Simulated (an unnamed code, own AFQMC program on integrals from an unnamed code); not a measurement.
# B2H2 (singlet): quantum Monte Carlo beside coupled cluster at distance B1–B2 = 2.148 Å, cc-pVDZ

How near does AFQMC come to the top of the ladder for B2H2 (singlet)?

Method: cc-pVDZ, frozen cores; program: unnamed code, Gaussian basis, and an in-house AFQMC program on its integrals; all values are calculated.

Plan: PBE (unrestricted); r2SCAN (unrestricted); PBE0 (unrestricted); B3LYP (unrestricted); wB97M-V (unrestricted); B2PLYP (unrestricted); CCSD(T) on RHF; CCSDT(Q) on RHF; Phaseless AFQMC, CISD trial on RHF; Free-projection AFQMC, first-order trial on RHF; Free-projection AFQMC, CISD trial on RHF; UHF; CCSD(T) on UHF; CCSDT(Q) on UHF; Phaseless AFQMC, CISD trial on UHF; Free-projection AFQMC, first-order trial on UHF; Free-projection AFQMC, CISD trial on UHF.

4 further runs of the same task are left out: 4 that didn't finish.

### Step 1. The system

The geometry derives from a PBE0/def2-TZVP stationary point (not a proven minimum). One bond is set to the value named and the two fragments are kept rigid.

4 atoms, charge 0, spin multiplicity 1.

Atoms are counted from 1 here; the program's logs count them from 0.

Bond lengths: B1–H3 1.199 Å, B1–H4 1.199 Å. Angles: H3–B1–H4 117.3°.

### Step 2. PBE (unrestricted)

in.yaml reads:

```yaml
crystal:
  periodic: [false, false, false]
  atoms:
    - {symbol: B, position_ang: [0.000000, 0.000000, 0.929229]}
    - {symbol: B, position_ang: [0.000000, 0.000000, -1.218771]}
    - {symbol: H, position_ang: [0.000000, 1.023985, 1.552785]}
    - {symbol: H, position_ang: [0.000000, -1.023985, 1.552785]}
basis:
  gaussian: {orbitals: cc-pVDZ}
magnetization: {spin_polarized: true, initial_magnetization: 0}
hamiltonian: {xc: {name: PBE}}
output: {orbitals: {seedname: orbitals}}
```

Run with:

```
$ dft run in.yaml --threads 1 --pin off --events-out ev --progress --plain --max-ram 1382MiB
```

Output:

```text
Functional definition: PBE
  name "PBE"
  cite "Perdew, Burke & Ernzerhof, Phys. Rev. Lett. 77, 3865 (1996) doi:10.1103/PhysRevLett.77.3865"
  parent pbe
  parameter kappa = 0.804
  parameter beta = 0.06672455060314922
  exchange = pbe_x(kappa = kappa, mu = beta*pi^2/3)
  correlation = pbe_c(beta = beta)
424 factors; their error is unknown
mean field evaluation 1: about -1374.9385 eV, gradient 1.2e1 eV
mean field evaluation 2: about -1374.0088 eV, gradient 1.6e1 eV
mean field evaluation 4: about -1376.2659 eV, gradient 3.6e-1 eV
mean field evaluation 8: about -1376.2320 eV, gradient 1.0e-2 eV
mean field evaluation 16: about -1376.2915 eV, gradient 4.1e-1 eV
mean field evaluation 32: about -1376.3733 eV, gradient 1.0e-4 eV
mean field evaluation 64: about -1376.2319 eV, gradient 1.5e-1 eV
mean field evaluation 96: about -1375.9510 eV, gradient 5.4e-1 eV
mean field evaluation 128: about -1375.5588 eV, gradient 4.1e0 eV
mean field -1376.37327255 eV, -50.5807848268 hartree, gradient 1.3e-5 eV, S^2 0.605100; 14 other end points of the search recorded, 0 dependent functions left out
reference -1376.37330385 eV, -50.5807859771 hartree; 6, 6 occupied and 32, 32 virtual orbitals, 424 factors
Total energy: -1376.37330385 eV, -50.5807859771 hartree
```

It took 8.5 s on 1 thread of Arm Neoverse N1, shared host.

From the report: ⟨S²⟩ of the determinant 0.605 (pure singlet: 0.00). The determinant is far from a pure spin state, so its energy mixes those of several spin states (harmless only where they are near-degenerate, as at dissociation).

### Step 3. r2SCAN (unrestricted)

in.yaml, as its differences from that of step 2:

```diff
@@ -10,3 +10,2 @@
 magnetization: {spin_polarized: true, initial_magnetization: 0}
-hamiltonian: {xc: {name: PBE}}
-output: {orbitals: {seedname: orbitals}}
+hamiltonian: {xc: {name: r2SCAN}}
```

The command is unchanged.

Output, cut to the lines that bear on the results:

```text
Functional definition: r2SCAN
  name "r2SCAN"
  cite "Furness, Kaplan, Ning, Perdew & Sun, J. Phys. Chem. Lett. 11, 8208 (2020) doi:10.1021/acs.jpclett.0c02405"
  cite "Furness, Kaplan, Ning, Perdew & Sun, J. Phys. Chem. Lett. 11, 9248 (2020) doi:10.1021/acs.jpclett.0c03077"
  parent r2scan
[...]
424 factors; their error is unknown
[...]
mean field -1377.88481015 eV, -50.6363328093 hartree, gradient 1.6e-5 eV, S^2 0.732727; 10 other end points of the search recorded, 0 dependent functions left out
reference -1377.88482022 eV, -50.6363331794 hartree; 6, 6 occupied and 32, 32 virtual orbitals, 424 factors
Total energy: -1377.88482022 eV, -50.6363331794 hartree
```

It took 12 s on 1 thread of Arm Neoverse N1, shared host.

From the report: ⟨S²⟩ of the determinant 0.733 (pure singlet: 0.00). The determinant is far from a pure spin state, so its energy mixes those of several spin states (harmless only where they are near-degenerate, as at dissociation).

### Step 4. PBE0 (unrestricted)

in.yaml, as its differences from that of step 3:

```diff
@@ -10,2 +10,3 @@
 magnetization: {spin_polarized: true, initial_magnetization: 0}
-hamiltonian: {xc: {name: r2SCAN}}
+hamiltonian: {xc: {name: PBE0}}
+output: {orbitals: {seedname: orbitals}}
```

Same command.

Output:

```text
Functional definition: PBE0
  name "PBE0"
  cite "Adamo & Barone, J. Chem. Phys. 110, 6158 (1999) doi:10.1063/1.478522"
  cite "Perdew, Burke & Ernzerhof, Phys. Rev. Lett. 77, 3865 (1996) doi:10.1103/PhysRevLett.77.3865"
  parent pbe
  parameter a = 0.25
  parameter kappa = 0.804
  parameter beta = 0.06672455060314922
  exchange = (1 - a)*pbe_x(kappa = kappa, mu = beta*pi^2/3) + a*exact_x
  correlation = pbe_c(beta = beta)
424 factors; their error is unknown
mean field evaluation 1: about -1375.8646 eV, gradient 9.5e0 eV
mean field evaluation 2: about -1376.0748 eV, gradient 8.5e0 eV
mean field evaluation 4: about -1376.7180 eV, gradient 1.0e-1 eV
mean field evaluation 8: about -1376.6889 eV, gradient 2.1e-2 eV
mean field evaluation 16: about -1376.7491 eV, gradient 3.9e-1 eV
mean field evaluation 32: about -1376.6990 eV, gradient 3.3e-3 eV
mean field -1376.82182898 eV, -50.5972689718 hartree, gradient 1.2e-5 eV, S^2 0.571317; 7 other end points of the search recorded, 0 dependent functions left out
reference -1376.82185233 eV, -50.5972698297 hartree; 6, 6 occupied and 32, 32 virtual orbitals, 424 factors
Total energy: -1376.82185233 eV, -50.5972698297 hartree
```

Run time: 4.4 s. Hardware: 1 thread of Arm Neoverse N1, shared host.

From the report: ⟨S²⟩ of the determinant 0.571 (pure singlet: 0.00). The determinant is far from a pure spin state, so its energy mixes those of several spin states (harmless only where they are near-degenerate, as at dissociation).

### Step 5. B3LYP (unrestricted)

in.yaml, as its differences from that of step 4:

```diff
@@ -10,3 +10,2 @@
 magnetization: {spin_polarized: true, initial_magnetization: 0}
-hamiltonian: {xc: {name: PBE0}}
-output: {orbitals: {seedname: orbitals}}
+hamiltonian: {xc: {name: B3LYP}}
```

Same command.

Output, cut to the lines that bear on the results:

```text
Functional definition: B3LYP
  name "B3LYP"
  cite "Stephens, Devlin, Chabalowski & Frisch, J. Phys. Chem. 98, 11623 (1994) doi:10.1021/j100096a001"
  cite "Becke, Phys. Rev. A 38, 3098 (1988) doi:10.1103/PhysRevA.38.3098"
  cite "Lee, Yang & Parr, Phys. Rev. B 37, 785 (1988) doi:10.1103/PhysRevB.37.785"
  cite "Vosko, Wilk & Nusair, Can. J. Phys. 58, 1200 (1980) doi:10.1139/p80-159"
[...]
424 factors; their error is unknown
[...]
mean field -1379.28246050 eV, -50.6876955122 hartree, gradient 2.5e-5 eV, S^2 0.456217; 5 other end points of the search recorded, 0 dependent functions left out
reference -1379.28266817 eV, -50.6877031440 hartree; 6, 6 occupied and 32, 32 virtual orbitals, 424 factors
Total energy: -1379.28266817 eV, -50.6877031440 hartree
```

Wall time 3.9 s (1 thread of Arm Neoverse N1, shared host).

From the report: ⟨S²⟩ of the determinant 0.456 (pure singlet: 0.00).

### Step 6. wB97M-V (unrestricted)

in.yaml, as its differences from that of step 5:

```diff
@@ -10,2 +10,3 @@
 magnetization: {spin_polarized: true, initial_magnetization: 0}
-hamiltonian: {xc: {name: B3LYP}}
+hamiltonian: {xc: {name: wB97M-V}}
+output: {orbitals: {seedname: orbitals}}
```

The command is unchanged.

Output, cut to the lines that bear on the results:

```text
Functional definition: wB97M-V
  name "wB97M-V"
  cite "Mardirossian & Head-Gordon, J. Chem. Phys. 144, 214110 (2016) doi:10.1063/1.4952647"
  cite "Becke, J. Chem. Phys. 107, 8554 (1997) doi:10.1063/1.475007"
  cite "Vydrov & Van Voorhis, J. Chem. Phys. 133, 244103 (2010) doi:10.1063/1.3521275"
  # Of w^i u^j: cxij and so on, Table III.
[...]
  gx(w, u) = 1 - cx + cx01*u + cx10*w
  gss(w, u) = css00 + css04*u^4 + css10*w + css20*w^2 + css43*w^4*u^3
  gos(w, u) = cos00 + cos10*w + (cos20 + cos21*u)*w^2 + (cos60 + cos61*u)*w^6
[...]
      + integral(e_c_pw_mod_opposite_spin*gos(b97_w_opposite, b97_u_opposite)) + vv10(b, c)
424 factors; their error is unknown
132 factors; integrals over basis functions are off by at most 5.7e-6 eV
[...]
mean field -1378.04683700 eV, -50.6422871859 hartree, gradient 9.6e-6 eV, S^2 0.000000; 3 other end points of the search recorded, 0 dependent functions left out
reference -1378.04687117 eV, -50.6422884417 hartree; 6, 6 occupied and 32, 32 virtual orbitals, 424 factors
Total energy: -1378.04687117 eV, -50.6422884417 hartree
```

It took 10 s on 1 thread of Arm Neoverse N1, shared host.

From the report: ⟨S²⟩ of the determinant 0.000 (pure singlet: 0.00).

### Step 7. B2PLYP (unrestricted)

in.yaml, as its differences from that of step 6:

```diff
@@ -10,3 +10,3 @@
 magnetization: {spin_polarized: true, initial_magnetization: 0}
-hamiltonian: {xc: {name: wB97M-V}}
-output: {orbitals: {seedname: orbitals}}
+hamiltonian: {xc: {name: B2PLYP}}
+correlation: {electrons: outside_noble_gas}
```

Same command.

Output, cut to the lines that bear on the results:

```text
Functional definition: B2PLYP
  name "B2PLYP"
  cite "Grimme, J. Chem. Phys. 124, 034108 (2006) doi:10.1063/1.2148954"
  cite "Becke, Phys. Rev. A 38, 3098 (1988) doi:10.1103/PhysRevA.38.3098"
  cite "Lee, Yang & Parr, Phys. Rev. B 37, 785 (1988) doi:10.1103/PhysRevB.37.785"
[...]
350 factors; integrals over basis functions are off by at most 1.4e-3 eV
[...]
mean field -1376.03267921 eV, -50.5682682526 hartree, gradient 4.0e-6 eV, S^2 0.532947; 7 other end points of the search recorded, 0 dependent functions left out
2 core orbitals not correlated: weight in the atoms' cores, before any rotation towards them, 1.000 or more for the frozen orbitals, at most 0.000 for the correlated occupied ones
reference -1376.03281084 eV, -50.5682730899 hartree; 4, 4 occupied and 32, 32 virtual orbitals, 350 factors
second order -4.28284984 eV of doubles, -0.00000000 eV of singles
Total energy: -1377.18918030 eV, -50.6107688836 hartree
```

It took 3.9 s on 1 thread of Arm Neoverse N1, shared host.

From the report: ⟨S²⟩ of the determinant 0.533 (pure singlet: 0.00). The determinant is far from a pure spin state, so its energy mixes those of several spin states (harmless only where they are near-degenerate, as at dissociation).

### Step 8. CCSD(T) on RHF

in.yaml, as its differences from that of step 7:

```diff
@@ -9,4 +9,3 @@
   gaussian: {orbitals: cc-pVDZ}
-magnetization: {spin_polarized: true, initial_magnetization: 0}
-hamiltonian: {xc: {name: B2PLYP}}
-correlation: {electrons: outside_noble_gas}
+magnetization: {spin_polarized: false}
+correlation: {method: ccsd_t, electrons: outside_noble_gas, hamiltonian_folder: ham}
```

Same command.

Output, cut to the lines that bear on the results:

```text
Functional definition: HF
  name "HF"
  cite "Fock, Z. Phys. 61, 126 (1930) doi:10.1007/BF01340294"
  parent pbe
[...]
350 factors; integrals over basis functions are off by at most 1.4e-3 eV
[...]
mean field -1369.65447373 eV, -50.3338735246 hartree, gradient 1.2e-6 eV, S^2 0.000000; 2 other end points of the search recorded, 0 dependent functions left out; unrestricted orbitals would lower it
2 core orbitals not correlated: weight in the atoms' cores, before any rotation towards them, 1.000 or more for the frozen orbitals, at most 0.000 for the correlated occupied ones
reference -1369.65447373 eV, -50.3338735246 hartree; 4, 4 occupied and 32, 32 virtual orbitals, 350 factors
second order -3.63764040 eV of doubles, -0.00000000 eV of singles
cycle   1  -4.42934647 eV  change   -7.9e-1 eV  update   8.0e-2
[...]
cycle  12  -4.85098525 eV  change   -3.4e-6 eV  update   6.8e-6
perturbative correction -0.11719299 eV, -0.0043067629 hartree
Total energy: -1374.62265197 eV, -50.5164507073 hartree
```

It took 0.61 s on 1 thread of Arm Neoverse N1, shared host.

From the report: correlation -4.9682 eV; T1 0.014; largest double amplitude 0.08.

This run also writes the integrals to the folder ham.

### Step 9. CCSDT(Q) on RHF

in.yaml, as its differences from that of step 8:

```diff
@@ -10,2 +10,2 @@
 magnetization: {spin_polarized: false}
-correlation: {method: ccsd_t, electrons: outside_noble_gas, hamiltonian_folder: ham}
+correlation: {method: ccsdt_q, electrons: outside_noble_gas}
```

Same command.

Output, cut to the lines that bear on the results:

```text
Functional definition: HF
  name "HF"
  cite "Fock, Z. Phys. 61, 126 (1930) doi:10.1007/BF01340294"
  parent pbe
[...]
693 factors; integrals over basis functions are off by at most 1.7e-7 eV
[...]
mean field -1369.65447302 eV, -50.3338734982 hartree, gradient 1.2e-6 eV, S^2 0.000000; 2 other end points of the search recorded, 0 dependent functions left out; unrestricted orbitals would lower it
2 core orbitals not correlated: weight in the atoms' cores, before any rotation towards them, 1.000 or more for the frozen orbitals, at most 0.000 for the correlated occupied ones
reference -1369.65447302 eV, -50.3338734982 hartree; 4, 4 occupied and 32, 32 virtual orbitals, 693 factors
second order -3.63766067 eV of doubles, -0.00000000 eV of singles
cycle   1  -4.42933599 eV  change   -7.9e-1 eV  update   8.5e-2
[...]
cycle  20  -4.99661125 eV  change   -7.1e-7 eV  update   6.0e-7
perturbative correction -0.00656105 eV, -0.0002411143 hartree
Total energy: -1374.65764532 eV, -50.5177366890 hartree
```

It took 4.3 s on 1 thread of Arm Neoverse N1, shared host.

From the report: correlation -5.0032 eV; T1 0.015; largest double amplitude 0.09.

### Step 10. Phaseless AFQMC, CISD trial on RHF

It reads the integrals that the CCSD(T) run on this determinant wrote.

Run with:

```
$ afqmc ham --method phaseless --trial cisd --walkers 70 --populations 1 --least-time 40 --time-step 0.005 --steps-per-block 50 --equilibration-blocks 28 --max-blocks 300 --target-error 0.00034 --factor-cut 1e-05 --seed 6565 --release-times 0.24,0.51,0.99,1.62,2.4 --release-step 0.03 --release-every 4 --taylor-order 6
```

Output:

```text
orbitals 36  electrons 4 4  factors 267 of 350
reference energy -50.33387352 Eh
CCSD correlation -0.17826980 Eh in 12 cycles, weight of the determinant in the CISD state 0.8662
energy of the start -50.512143 Eh
 block  time / (1/Eh)  mean weight  energy / Eh
     1     0.250  0.9997  -50.509910
     2     0.500  1.0002  -50.510289
     3     0.750  1.0001  -50.510924
     4     1.000  1.0013  -50.511740
     5     1.250  1.0019  -50.512934
     6     1.500  0.9990  -50.513916
     7     1.750  1.0000  -50.513712
     8     2.000  0.9988  -50.513450
     9     2.250  0.9998  -50.512324
    10     2.500  0.9993  -50.515805
    17     4.250  1.0008  -50.516513
    25     6.250  0.9983  -50.512209
    33     8.250  1.0004  -50.518638
    41    10.250  1.0007  -50.513614
    49    12.250  0.9995  -50.512040
    57    14.250  1.0006  -50.516543
    65    16.250  0.9999  -50.519351
    73    18.250  1.0005  -50.517649
    81    20.250  1.0001  -50.518350
    89    22.250  1.0008  -50.514687
    97    24.250  1.0015  -50.515929
   105    26.250  1.0012  -50.514005
   113    28.250  1.0001  -50.519135
   121    30.250  1.0002  -50.511939
   129    32.250  1.0001  -50.515618
   137    34.250  1.0003  -50.513793
   145    36.250  0.9999  -50.512513
   153    38.250  1.0011  -50.524556
   161    40.250  1.0006  -50.522514
   169    42.250  1.0000  -50.517734
   177    44.250  1.0001  -50.525991
   185    46.250  1.0007  -50.510934
   193    48.250  0.9997  -50.519776
   201    50.250  0.9983  -50.519199
   209    52.250  1.0001  -50.514475
   217    54.250  0.9998  -50.524193
   225    56.250  1.0002  -50.517685
   233    58.250  1.0001  -50.513723
   241    60.250  1.0006  -50.520662
   249    62.250  1.0004  -50.512145
   257    64.250  0.9996  -50.520817
   265    66.250  0.9985  -50.517762
   273    68.250  0.9999  -50.513956
   281    70.250  1.0005  -50.516478
   289    72.250  1.0010  -50.518670
   297    74.250  0.9997  -50.515039
   305    76.250  0.9989  -50.513918
   313    78.250  1.0000  -50.520024
   321    80.250  1.0003  -50.518613
blocks merged  error / Eh  count
     1  0.000253  300
     2  0.000301  150
     4  0.000367  75
     8  0.000420  37
    16  0.000481  18
    32  0.000447  9
released: time / (1/Eh)  energy / Eh  error  mean overlap
  0.24  -50.517010  0.000609  1.0025
  0.51  -50.517199  0.000589  1.0002
  0.99  -50.517275  0.000496  1.0020
  1.62  -50.518128  0.000650  0.9632
  2.40  -50.518629  0.000687  0.9563
energy -50.517292 +/- 0.000481 Eh
```

Energy -1374.6456 ± 0.0131 eV. Caveats: constraint bias not in the error.

### Step 11. Free-projection AFQMC, first-order trial on RHF (settings varied)

It reads the integrals that the CCSD(T) run on this determinant wrote.

Run with:

```
$ afqmc ham --method free --trial mp1 --walkers 50 --time-step 0.05 --max-blocks 30 --target-error 0.00068 --factor-cut 1e-05 --seed 2447 --times 0.0,0.5,1.0,2.0,3.0,4.0 --taylor-order 6
```

Output:

```text
orbitals 36  electrons 4 4  factors 267 of 350
reference energy -50.33387352 Eh
CCSD correlation -0.17826980 Eh in 12 cycles, weight of the determinant in the CISD state 0.8662
repeat  energy at the last time / Eh  error
    10  -50.518233  0.004398
    20  -50.514862  0.002127
    30  -50.515443  0.001768
time / (1/Eh)  energy / Eh  error  mean overlap
  0.00  -50.513120  0.000811  1.0994
  0.50  -50.515646  0.000816  1.1084
  1.00  -50.515722  0.001038  1.1214
  2.00  -50.516307  0.001384  1.1367
  3.00  -50.515915  0.001375  1.1735
  4.00  -50.515443  0.001768  1.1916
energy -50.515443 +/- 0.001768 Eh
```

Energy -1374.5952 ± 0.0481 eV. Caveats: remainder of the start not in the error; error above the target.

### Step 12. Free-projection AFQMC, CISD trial on RHF (settings varied)

It reads the integrals that the CCSD(T) run on this determinant wrote.

Run with:

```
$ afqmc ham --method free --trial cisd --walkers 200 --time-step 0.01 --max-blocks 60 --target-error 0.00068 --factor-cut 1e-05 --seed 7627 --times 0.0,0.2,0.4,0.8,1.2 --taylor-order 8
```

Output:

```text
orbitals 36  electrons 4 4  factors 267 of 350
reference energy -50.33387352 Eh
CCSD correlation -0.17826980 Eh in 12 cycles, weight of the determinant in the CISD state 0.8662
repeat  energy at the last time / Eh  error
    10  -50.517028  0.000326
    20  -50.517086  0.000246
    30  -50.516990  0.000187
time / (1/Eh)  energy / Eh  error  mean overlap
  0.00  -50.511771  0.000172  1.1525
  0.20  -50.513729  0.000169  1.1531
  0.40  -50.515154  0.000183  1.1458
  0.80  -50.516499  0.000178  1.1493
  1.20  -50.516919  0.000193  1.1567
energy -50.516919 +/- 0.000193 Eh
```

Energy -1374.6354 ± 0.0053 eV. Caveats: remainder of the start not in the error.

### Step 13. UHF

in.yaml, as its differences from that of step 9:

```diff
@@ -9,3 +9,4 @@
   gaussian: {orbitals: cc-pVDZ}
-magnetization: {spin_polarized: false}
-correlation: {method: ccsdt_q, electrons: outside_noble_gas}
+magnetization: {spin_polarized: true, initial_magnetization: 0}
+hamiltonian: {xc: hf}
+output: {orbitals: {seedname: orbitals}}
```

Run with:

```
$ dft run in.yaml --threads 1 --pin off --events-out ev --progress --plain --max-ram 1382MiB
```

Output:

```text
Functional definition: HF
  name "HF"
  cite "Fock, Z. Phys. 61, 126 (1930) doi:10.1007/BF01340294"
  parent pbe
  exchange = exact_x
  correlation = 0
350 factors; integrals over basis functions are off by at most 1.4e-3 eV
mean field evaluation 1: about -1368.6138 eV, gradient 8.4e0 eV
mean field evaluation 2: about -1368.6135 eV, gradient 8.4e0 eV
mean field evaluation 4: about -1369.6398 eV, gradient 8.7e-1 eV
mean field evaluation 8: about -1369.6545 eV, gradient 5.1e-4 eV
mean field evaluation 16: about -1369.9568 eV, gradient 1.4e-1 eV
mean field evaluation 32: about -1369.6461 eV, gradient 6.8e-1 eV
mean field evaluation 64: about -1369.4277 eV, gradient 1.9e0 eV
mean field evaluation 96: about -1365.9675 eV, gradient 1.1e0 eV
mean field evaluation 128: about -1367.0255 eV, gradient 5.7e-1 eV
mean field -1369.95824779 eV, -50.3450370151 hartree, gradient 1.3e-5 eV, S^2 0.691724; 9 other end points of the search recorded, 0 dependent functions left out
reference -1369.95824779 eV, -50.3450370151 hartree; 6, 6 occupied and 32, 32 virtual orbitals, 350 factors
Total energy: -1369.95824779 eV, -50.3450370151 hartree
```

Run time: 0.99 s. Hardware: 1 thread of Arm Neoverse N1, shared host.

From the report: ⟨S²⟩ of the determinant 0.692 (pure singlet: 0.00). The determinant is far from a pure spin state, so its energy mixes those of several spin states (harmless only where they are near-degenerate, as at dissociation).

(Continued in part 2 of 2.)
